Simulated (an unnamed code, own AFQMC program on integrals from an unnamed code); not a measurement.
**CHB (singlet): AFQMC on the coupled-cluster ladder at distance B1–C2 = 1.383 Å, 6-31G**

Aim: compute CHB (singlet) with auxiliary-field quantum Monte Carlo on the same integrals as coupled cluster, and set the energies side by side.

Program: unnamed code, Gaussian basis, and an in-house AFQMC program on its integrals; all values are calculated. Level of theory: 6-31G, frozen cores. These are calculated values, not measurements.

Plan: Full CI; PBE (unrestricted); r2SCAN (unrestricted); CCSD(T) on RHF; PBE0 (unrestricted); B3LYP (unrestricted); Full CI; wB97M-V (unrestricted); B2PLYP (unrestricted); CCSDT(Q) on RHF; CCSDTQ on RHF; Phaseless AFQMC, CISD trial on RHF; Phaseless AFQMC, single-determinant trial on RHF; Free-projection AFQMC, CISD trial on RHF; UHF; CCSD(T) on UHF; Full CI; Full CI (triplet); CCSDT(Q) on UHF; CCSDTQ on UHF; Phaseless AFQMC, CISD trial on UHF; Phaseless AFQMC, single-determinant trial on UHF; Free-projection AFQMC, CISD trial on UHF.

5 further runs of the same task are left out: 5 that didn't finish.

**1. What is computed**

The geometry derives from a PBE0/def2-TZVP stationary point (not a proven minimum). One bond is set to the value named and the two fragments are kept rigid.

3 atoms, charge 0, spin multiplicity 1.

Atoms are counted from 1 here; the program's logs count them from 0.

Bond lengths: B1–C2 1.383 Å, C2–H3 1.083 Å. Angles: B1–C2–H3 134.1°.

**2. Full CI**

Input file in.yaml:

```yaml
crystal:
  periodic: [false, false, false]
  atoms:
    - {symbol: B, position_ang: [0.000000, 0.084416, 0.783587]}
    - {symbol: C, position_ang: [0.000000, -0.120961, -0.584032]}
    - {symbol: H, position_ang: [0.000000, 0.535945, -1.445249]}
basis:
  gaussian: {orbitals: 6-31G}
correlation: {method: fci, electrons: outside_noble_gas}
```

Run with:

```sh
> dft run in.yaml --threads 1 --pin off --events-out ev --progress --plain --max-ram 24576MiB --backend cuda --devices 0, --max-vram 18GiB
```

The log of the run, cut to the lines that bear on the results:

```text
Functional definition: HF
  name "HF"
  cite "Fock, Z. Phys. 61, 126 (1930) doi:10.1007/BF01340294"
  parent pbe
[...]
452 factors; integrals over basis functions are off by at most 1.8e-7 eV
[...]
mean field -1709.78261854 eV, -62.8333522990 hartree, gradient 1.4e-6 eV, S^2 0.000000; 7 other end points of the search recorded, 0 dependent functions left out; unrestricted orbitals would lower it
[...]
determinant -1709.78261854 eV, -62.8333522990 hartree, with singles and doubles -1715.11473479 eV, -63.0293039568 hartree
determinant -1709.40919397 eV, -62.8196291993 hartree, with singles and doubles -1712.96769288 eV, -62.9504016223 hartree
unrestricted determinant -1712.28203194 eV, -62.9252040474 hartree, S^2 1.3236
2 core orbitals not correlated: weight in the atoms' cores, before any rotation towards them, 1.000 or more for the frozen orbitals, at most 0.000 for the correlated occupied ones
reference -1709.78261854 eV, -62.8333522990 hartree; 4, 4 occupied and 14, 14 virtual orbitals, 452 factors
state -1715.58031786 eV, -63.0464138193 hartree
Total energy: -1715.58031786 eV, -63.0464138193 hartree
```

Run time: 8.5 s. Hardware: 1 × NVIDIA H100 80GB HBM3 with 1 thread of AMD EPYC 7R13 (Zen 3), shared host; peak host memory 1.6 GiB.

From the report: 4,682,448 determinants, symmetry A'.

**3. PBE (unrestricted)**

Changes to in.yaml since step 2:

```diff
@@ -8,2 +8,4 @@
   gaussian: {orbitals: 6-31G}
-correlation: {method: fci, electrons: outside_noble_gas}
+magnetization: {spin_polarized: true, initial_magnetization: 0}
+hamiltonian: {xc: {name: PBE}}
+output: {orbitals: {seedname: orbitals}}
```

Run with:

```sh
> dft run in.yaml --threads 1 --pin off --events-out ev --progress --plain --max-ram 8192MiB --backend cpu
```

The log of the run, cut to the lines that bear on the results:

```text
Functional definition: PBE
  name "PBE"
  cite "Perdew, Burke & Ernzerhof, Phys. Rev. Lett. 77, 3865 (1996) doi:10.1103/PhysRevLett.77.3865"
  parent pbe
[...]
285 factors; integrals over basis functions are off by at most 2.6e-4 eV
[...]
mean field -1720.00825323 eV, -63.2091374426 hartree, gradient 5.2e-6 eV, S^2 0.995387; 18 other end points of the search recorded, 0 dependent functions left out
reference -1720.00827535 eV, -63.2091382555 hartree; 6, 6 occupied and 14, 14 virtual orbitals, 285 factors
Total energy: -1720.00827535 eV, -63.2091382555 hartree
```

Run time: 3.2 s. Hardware: 1 thread of AMD EPYC 7R13 (Zen 3), shared host; peak memory 1.6 GiB.

From the report: ⟨S²⟩ of the determinant 0.995 (pure singlet: 0.00). The determinant is far from a pure spin state, so its energy mixes those of several spin states (harmless only where they are near-degenerate, as at dissociation).

**4. r2SCAN (unrestricted)**

Changes to in.yaml since step 3:

```diff
@@ -9,3 +9,2 @@
 magnetization: {spin_polarized: true, initial_magnetization: 0}
-hamiltonian: {xc: {name: PBE}}
-output: {orbitals: {seedname: orbitals}}
+hamiltonian: {xc: {name: r2SCAN}}
```

Same command.

The log of the run, cut to the lines that bear on the results:

```text
Functional definition: r2SCAN
  name "r2SCAN"
  cite "Furness, Kaplan, Ning, Perdew & Sun, J. Phys. Chem. Lett. 11, 8208 (2020) doi:10.1021/acs.jpclett.0c02405"
  cite "Furness, Kaplan, Ning, Perdew & Sun, J. Phys. Chem. Lett. 11, 9248 (2020) doi:10.1021/acs.jpclett.0c03077"
  parent r2scan
[...]
285 factors; integrals over basis functions are off by at most 2.6e-4 eV
[...]
mean field -1721.56716698 eV, -63.2664264664 hartree, gradient 3.5e-6 eV, S^2 0.988796; 8 other end points of the search recorded, 0 dependent functions left out
reference -1721.56717277 eV, -63.2664266793 hartree; 6, 6 occupied and 14, 14 virtual orbitals, 285 factors
Total energy: -1721.56717277 eV, -63.2664266793 hartree
```

It took 3.2 s on 1 thread of AMD EPYC 7R13 (Zen 3), shared host; peak memory 1.6 GiB.

From the report: ⟨S²⟩ of the determinant 0.989 (pure singlet: 0.00). The determinant is far from a pure spin state, so its energy mixes those of several spin states (harmless only where they are near-degenerate, as at dissociation).

**5. CCSD(T) on RHF**

Changes to in.yaml since step 4:

```diff
@@ -8,3 +8,3 @@
   gaussian: {orbitals: 6-31G}
-magnetization: {spin_polarized: true, initial_magnetization: 0}
-hamiltonian: {xc: {name: r2SCAN}}
+magnetization: {spin_polarized: false}
+correlation: {method: ccsd_t, electrons: outside_noble_gas, hamiltonian_folder: ham}
```

Run with:

```sh
> dft run in.yaml --threads 1 --pin off --events-out ev --progress --plain --max-ram 24576MiB --backend cuda --devices 0, --max-vram 18GiB
```

The log of the run, cut to the lines that bear on the results:

```text
Functional definition: HF
  name "HF"
  cite "Fock, Z. Phys. 61, 126 (1930) doi:10.1007/BF01340294"
  parent pbe
[...]
285 factors; integrals over basis functions are off by at most 2.6e-4 eV
[...]
mean field -1709.78260147 eV, -62.8333516719 hartree, gradient 1.4e-6 eV, S^2 0.000000; 8 other end points of the search recorded, 0 dependent functions left out; unrestricted orbitals would lower it
[...]
second order -4.06962288 eV of doubles, -0.00000000 eV of singles
cycle   1  -5.33842933 eV  change   -6.3e-3 eV  update   4.8e-3
[...]
cycle  11  -5.34450245 eV  change   -1.7e-6 eV  update   7.9e-6
perturbative correction -0.52312119 eV, -0.0192243492 hartree
WARN: the results are in doubt because among natural orbitals full CI differs from the method by +0.090 eV
Total energy: -1715.65022511 eV, -63.0489828635 hartree
In doubt: among natural orbitals full CI differs from the method by +0.090 eV
```

Run time: 7 s. Hardware: 1 × NVIDIA H100 80GB HBM3 with 1 thread of AMD EPYC 7R13 (Zen 3), shared host; peak host memory 1.6 GiB.

From the report: correlation -5.8676 eV; T1 0.103; largest double amplitude 0.38. The program marks this result as in doubt; its last lines say why.

This run also writes the integrals to the folder ham.

**6. PBE0 (unrestricted)**

Changes to in.yaml since step 5:

```diff
@@ -8,3 +8,4 @@
   gaussian: {orbitals: 6-31G}
-magnetization: {spin_polarized: false}
-correlation: {method: ccsd_t, electrons: outside_noble_gas, hamiltonian_folder: ham}
+magnetization: {spin_polarized: true, initial_magnetization: 0}
+hamiltonian: {xc: {name: PBE0}}
+output: {orbitals: {seedname: orbitals}}
```

Run with:

```sh
> dft run in.yaml --threads 1 --pin off --events-out ev --progress --plain --max-ram 8192MiB --backend cpu
```

The log of the run, cut to the lines that bear on the results:

```text
Functional definition: PBE0
  name "PBE0"
  cite "Adamo & Barone, J. Chem. Phys. 110, 6158 (1999) doi:10.1063/1.478522"
  cite "Perdew, Burke & Ernzerhof, Phys. Rev. Lett. 77, 3865 (1996) doi:10.1103/PhysRevLett.77.3865"
  parent pbe
[...]
285 factors; integrals over basis functions are off by at most 2.6e-4 eV
[...]
mean field -1720.22597276 eV, -63.2171384880 hartree, gradient 7.7e-6 eV, S^2 0.976902; 5 other end points of the search recorded, 0 dependent functions left out
reference -1720.22598933 eV, -63.2171390970 hartree; 6, 6 occupied and 14, 14 virtual orbitals, 285 factors
Total energy: -1720.22598933 eV, -63.2171390970 hartree
```

Wall time 1.1 s (1 thread of AMD EPYC 7R13 (Zen 3), shared host); peak memory 1.6 GiB.

From the report: ⟨S²⟩ of the determinant 0.977 (pure singlet: 0.00). The determinant is far from a pure spin state, so its energy mixes those of several spin states (harmless only where they are near-degenerate, as at dissociation).

**7. B3LYP (unrestricted)**

Changes to in.yaml since step 6:

```diff
@@ -9,3 +9,2 @@
 magnetization: {spin_polarized: true, initial_magnetization: 0}
-hamiltonian: {xc: {name: PBE0}}
-output: {orbitals: {seedname: orbitals}}
+hamiltonian: {xc: {name: B3LYP}}
```

Same command.

The log of the run, cut to the lines that bear on the results:

```text
Functional definition: B3LYP
  name "B3LYP"
  cite "Stephens, Devlin, Chabalowski & Frisch, J. Phys. Chem. 98, 11623 (1994) doi:10.1021/j100096a001"
  cite "Becke, Phys. Rev. A 38, 3098 (1988) doi:10.1103/PhysRevA.38.3098"
  cite "Lee, Yang & Parr, Phys. Rev. B 37, 785 (1988) doi:10.1103/PhysRevB.37.785"
  cite "Vosko, Wilk & Nusair, Can. J. Phys. 58, 1200 (1980) doi:10.1139/p80-159"
[...]
285 factors; integrals over basis functions are off by at most 2.6e-4 eV
[...]
mean field -1722.71707970 eV, -63.3086849793 hartree, gradient 4.3e-6 eV, S^2 1.016963; 9 other end points of the search recorded, 0 dependent functions left out
reference -1722.71724549 eV, -63.3086910722 hartree; 6, 6 occupied and 14, 14 virtual orbitals, 285 factors
Total energy: -1722.71724549 eV, -63.3086910722 hartree
```

Run time: 2.3 s. Hardware: 1 thread of AMD EPYC 7R13 (Zen 3), shared host; peak memory 1.6 GiB.

From the report: ⟨S²⟩ of the determinant 1.017 (pure singlet: 0.00). The determinant is far from a pure spin state, so its energy mixes those of several spin states (harmless only where they are near-degenerate, as at dissociation).

**8. Full CI**

Input file in.yaml:

```yaml
hamiltonian:
  integrals:
    folder: ../ham
correlation: {method: fci}
```

Run with:

```sh
> dft run in.yaml --threads 1 --pin off --events-out ev --progress --plain --max-ram 24576MiB --backend cuda --devices 0, --max-vram 18GiB
```

The log of the run:

```text
Functional definition: HF
  name "HF"
  cite "Fock, Z. Phys. 61, 126 (1930) doi:10.1007/BF01340294"
  parent pbe
  exchange = exact_x
  correlation = 0
reference -1709.78260147 eV, -62.8333516719 hartree; 4, 4 occupied and 14, 14 virtual orbitals, 285 factors
state -1715.58029245 eV, -63.0464128856 hartree
Total energy: -1715.58029245 eV, -63.0464128856 hartree
```

It took 6.5 s on 1 × NVIDIA H100 80GB HBM3 with 1 thread of AMD EPYC 7R13 (Zen 3), shared host; peak host memory 1.6 GiB.

From the report: 4,682,448 determinants.

**9. wB97M-V (unrestricted)**

Input file in.yaml:

```yaml
crystal:
  periodic: [false, false, false]
  atoms:
    - {symbol: B, position_ang: [0.000000, 0.084416, 0.783587]}
    - {symbol: C, position_ang: [0.000000, -0.120961, -0.584032]}
    - {symbol: H, position_ang: [0.000000, 0.535945, -1.445249]}
basis:
  gaussian: {orbitals: 6-31G}
magnetization: {spin_polarized: true, initial_magnetization: 0}
hamiltonian: {xc: {name: wB97M-V}}
output: {orbitals: {seedname: orbitals}}
```

Run with:

```sh
> dft run in.yaml --threads 1 --pin off --events-out ev --progress --plain --max-ram 8192MiB --backend cpu
```

The log of the run, cut to the lines that bear on the results:

```text
Functional definition: wB97M-V
  name "wB97M-V"
  cite "Mardirossian & Head-Gordon, J. Chem. Phys. 144, 214110 (2016) doi:10.1063/1.4952647"
  cite "Becke, J. Chem. Phys. 107, 8554 (1997) doi:10.1063/1.475007"
  cite "Vydrov & Van Voorhis, J. Chem. Phys. 133, 244103 (2010) doi:10.1063/1.3521275"
  # Of w^i u^j: cxij and so on, Table III.
[...]
  gx(w, u) = 1 - cx + cx01*u + cx10*w
[...]
285 factors; integrals over basis functions are off by at most 2.6e-4 eV
91 factors; integrals over basis functions are off by at most 5.8e-6 eV
[...]
mean field -1721.57037080 eV, -63.2665442046 hartree, gradient 3.1e-6 eV, S^2 0.944540; 7 other end points of the search recorded, 0 dependent functions left out
reference -1721.57039281 eV, -63.2665450134 hartree; 6, 6 occupied and 14, 14 virtual orbitals, 285 factors
Total energy: -1721.57039281 eV, -63.2665450134 hartree
```

It took 5 s on 1 thread of AMD EPYC 7R13 (Zen 3), shared host; peak memory 1.6 GiB.

From the report: ⟨S²⟩ of the determinant 0.945 (pure singlet: 0.00). The determinant is far from a pure spin state, so its energy mixes those of several spin states (harmless only where they are near-degenerate, as at dissociation).

**10. B2PLYP (unrestricted)**

Changes to in.yaml since step 9:

```diff
@@ -9,3 +9,3 @@
 magnetization: {spin_polarized: true, initial_magnetization: 0}
-hamiltonian: {xc: {name: wB97M-V}}
-output: {orbitals: {seedname: orbitals}}
+hamiltonian: {xc: {name: B2PLYP}}
+correlation: {electrons: outside_noble_gas}
```

Same command.

The log of the run, cut to the lines that bear on the results:

```text
Functional definition: B2PLYP
  name "B2PLYP"
  cite "Grimme, J. Chem. Phys. 124, 034108 (2006) doi:10.1063/1.2148954"
  cite "Becke, Phys. Rev. A 38, 3098 (1988) doi:10.1103/PhysRevA.38.3098"
  cite "Lee, Yang & Parr, Phys. Rev. B 37, 785 (1988) doi:10.1103/PhysRevB.37.785"
[...]
285 factors; integrals over basis functions are off by at most 2.6e-4 eV
[...]
mean field -1719.05946676 eV, -63.1742701829 hartree, gradient 1.4e-6 eV, S^2 1.041252; 9 other end points of the search recorded, 0 dependent functions left out
2 core orbitals not correlated: weight in the atoms' cores, before any rotation towards them, 1.000 or more for the frozen orbitals, at most 0.000 for the correlated occupied ones
reference -1719.05957038 eV, -63.1742739912 hartree; 4, 4 occupied and 14, 14 virtual orbitals, 285 factors
second order -3.61865940 eV of doubles, -0.00000000 eV of singles
Total energy: -1720.03660842 eV, -63.2101794768 hartree
```

Run time: 1.8 s. Hardware: 1 thread of AMD EPYC 7R13 (Zen 3), shared host; peak memory 1.6 GiB.

From the report: ⟨S²⟩ of the determinant 1.041 (pure singlet: 0.00). The determinant is far from a pure spin state, so its energy mixes those of several spin states (harmless only where they are near-degenerate, as at dissociation).

(Continued in part 2 of 3.)
